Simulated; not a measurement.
Ta2C: computed property card

Ta₂C:
```yaml
crystal:
  lattice:
    - [3.09467, 0.00000, 0.00000]
    - [-1.54734, 2.68007, 0.00000]
    - [0.00000, 0.00000, 4.92202]
  atoms:
    - { symbol: Ta, position: [0.33333, 0.66667, 0.25309] }
    - { symbol: Ta, position: [0.66667, 0.33333, 0.74691] }
    - { symbol: C, position: [0.00000, 0.00000, 0.00000] }
```

Space group P-3m1 (No. 164); conventional cell a = b = 3.0947 Å, c = 4.9220 Å, α = β = 90.00°, γ = 120.00°.

Method: plane-wave PAW PBEsol. The cell and atoms are relaxed at this level. Other levels are named where they apply.

### Cell and energy

| Item | Value |
|---|---|
| Volume per atom | 13.61 Å³ |
| Density | 15.21 g/cm³ |
| Formation energy from the elements (no fitted shifts) | -0.66 eV/atom |

### Electronic structure

| Property | Value |
|---|---|
| Electronic character | metallic (no gap) |
| Density of states at the Fermi level | 0.19 states/eV per atom (mean over ±0.08 eV) |
| Gap with spin–orbit coupling | none (metallic) |

### Mechanics

| Property | Result |
|---|---|
| Bulk modulus (Birch–Murnaghan fit) | 272 GPa |
| Pressure derivative B′ | 4.4 |
| Elastic constants (relaxed ions, GPa) | C11 = 493, C12 = 168, C13 = 151, C14 = -49.0, C33 = 521, C44 = 134 |
| Mechanical stability | stable (all eigenvalues of C positive) |
| Hill bulk and shear moduli | 272 and 147 GPa |
| Young's modulus | 373 GPa |
| Poisson's ratio | 0.27 |
| Debye temperature from the elastic constants | 431 K |

### Phonons

| Item | Value |
|---|---|
| Highest zone-centre frequency | 19.96 THz |
| Zone-centre stability | no imaginary mode at Γ |

Measured values beside these (the calculation is for a static lattice, so differences also hold thermal and zero-point effects unless the basis says static lattice):

| quantity | measured | PBEsol | basis and source |
|---|---|---|---|
| ΔH_f (eV/atom) | -0.72 | -0.66 | room temperature; 298 K; as given in Amanda Wang, Ryan Kingsbury, Matthew McDermott et al., Scientific Reports (2021), doi:10.1038/s41598-021-94550-5 |

The first step of the workflow began from a Materials Project structure, measured or hypothetical; the Crystallography Open Database files this formula in space group No. 164, but the cells were not matched. Its standing as an ambient phase is unchecked. The PBEsol relaxation kept the symmetry of its start. The run is not spin-polarised. As this level gives no gap, shear constants depend on the k-mesh and smearing (Fermi–Dirac, 0.1 eV here). As this level gives no gap, phonon frequencies hold no LO–TO term and depend on the k-mesh and smearing (Fermi–Dirac, 0.1 eV here). The references are the lowest solids computed at this level, not always the standard phases. Scalar-relativistic: spin–orbit coupling is off unless named, which matters more the heavier the elements.

Potentials: the later of the program's two PAW sets.
